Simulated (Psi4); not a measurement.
# H2O2 (hydrogen peroxide) at UMP2/def2-TZVPPD (fitted SCF, IEF-PCM chlorobenzene)

Wanted: a single-point energy of H2O2 (hydrogen peroxide). 

The calculation is run with Psi4 1.11.

1 further run of the same task is left out (set aside as unsound or not needed).

### 1 The system as given

The species is H2O2 (4 atoms), meant as a singlet with charge 0. SMILES: `OO`. Geometry: relaxed at PBE0-D4/def2-TZVP.

Bond lengths: O1–O2 1.426 Å, O1–H3 0.965 Å, O2–H4 0.965 Å. Angles: O1–O2–H4 101.1°, O2–O1–H3 101.1°.

### 2 The energy at UMP2/def2-TZVPPD (fitted SCF, IEF-PCM chlorobenzene)

The input, job.inp:

```
memory 1.6 GB

molecule m {
  0 1
  O
  O 1 r2
  H 1 r3 2 a3
  H 2 r4 1 a4 3 d4

  r2 = 1.425554
  r3 = 0.964977
  a3 = 101.08665
  r4 = 0.964981
  a4 = 101.08205
  d4 = 113.39133
  symmetry c1
}

set reference uhf
set scf_type df
set freeze_core true
set mp2_type conv
set orbital_optimizer_package ooo
set guess sapgau
set damping_percentage 20
set maxiter 100
set pcm true

pcm = {
  Units = Angstrom
  Medium {
    SolverType = IEFPCM
    Solvent = Chlorobenzene
  }
  Cavity {
    Type = GePol
    RadiiSet = UFF
    Scaling = False
    Area = 0.5
    Mode = Implicit
  }
}

e_tot = energy('mp2/def2-TZVPPD')
print_variables()
```

Started as:

```console
psi4 job.inp job.out -n 1
```

Q: Predict the results. Wanted: total energy; HOMO energy; LUMO energy; HOMO–LUMO gap; correlation energy; solvent term in the energy.

Answer, from the run:

Level: UMP2/def2-TZVPPD (fitted SCF, IEF-PCM chlorobenzene), 2 core orbitals frozen.

```
                                   quantity          value
                               total energy  -151.35025 Eh
        HOMO energy (Hartree–Fock orbitals)      -13.23 eV
        LUMO energy (Hartree–Fock orbitals)        2.17 eV
      HOMO–LUMO gap (Hartree–Fock orbitals)       15.40 eV
correlation energy (2 core orbitals frozen)     -495.6 mEh
                 solvent term in the energy   -22.5 kJ/mol
```

**Sources of the measured values.**

Hydrogen peroxide is a twisted chain in which a single O–O bond joins two hydroxyl groups turned out of a common plane. In the gas the O–O bond is 1.4518 ± 0.0006 Å long and the O–H bond 0.962 ± 0.001 Å, with an H–O–O angle of 100.0 ± 0.1° and a dihedral angle of 113.7 ± 0.2° [2]. These are equilibrium parameters, fitted to the rotational constants of HOOH, HOOD and DOOD after coupled-cluster corrections for vibration [2]. They can be compared directly with a computed minimum, though they are not wholly independent of theory.

The measured rotational constants describe the vibrating molecule. For the ground state of HOOH, A, B and C are 301730.35, 26168.41 and 25158.11 MHz, and for DOOD 165084.51, 23328.73 and 22018.50 MHz, all quoted from earlier work [2]. Vibrational averaging places them below the constants of the static equilibrium structure, so a calculation at the minimum should give larger ones.

The two hydroxyl groups can also tunnel through the trans barrier between mirror-image forms, which splits the ground state. In HOOD, studied by submillimetre and far-infrared spectroscopy in a flowing gas of mixed isotopologues at room temperature, the splitting is 173461.54 ± 0.02 MHz [2], or roughly 6 cm⁻¹. The fit includes interaction between the two sublevels and gives each its own constants: A, B and C are 212836.71, 24848.38 and 23397.99 MHz in the lower, and 212665.34, 24812.97 and 23447.92 MHz in the upper, with fit uncertainties below 0.1 MHz [2]. A static calculation has no such splitting; it appears only when the torsional motion is solved on the potential. It also depends strongly on isotope, and in HOOH is roughly twice as large.

The infrared bands belong to H₂O₂ in ices and are doubtful as frequencies of the free molecule. After electron-irradiated water ice had been warmed to 170 K and most of the water had sublimed, the residue showed the asymmetric bend at 1389 cm⁻¹, the symmetric bend at 1454 cm⁻¹ and their combination at 2848 cm⁻¹ [3]. In the crystalline water ice at 12 K the combination band lay at 2851 ± 2 cm⁻¹ and was about 45 cm⁻¹ wide [3]. Hydrogen bonding stiffens the bends, the asymmetric one most, and so puts them well above their gas-phase positions. H₂¹⁸O₂, formed at 10 K in an ice grown from acetylene, ¹⁸O₂ and hydrogen atoms, absorbed at 832 and 1384 cm⁻¹ in reflection–absorption spectra [1]; the lower band is probably the O–O stretch.

Sources

[1] "Formation of complex molecules in translucent clouds: Acetaldehyde, vinyl alcohol, ketene, and ethanol via nonenergetic processing of C2H2 ice" (2020, arXiv:2002.06971)
[2] "Accidental Interaction in the Torsional Spectrum of Singly Deuterated Hydrogen Peroxide HOOD" (2021, arXiv:2105.09186)
[3] "Formation of Hydrogen, Oxygen, and Hydrogen Peroxide in Electron Irradiated Crystalline Water Ice" (2005, arXiv:astro-ph/0511548)

The Psi4 run behind this (4 atoms in its input) took 11 s (wall time) on one thread of AMD EPYC 7B13 (Zen 3). The host was shared with other jobs.
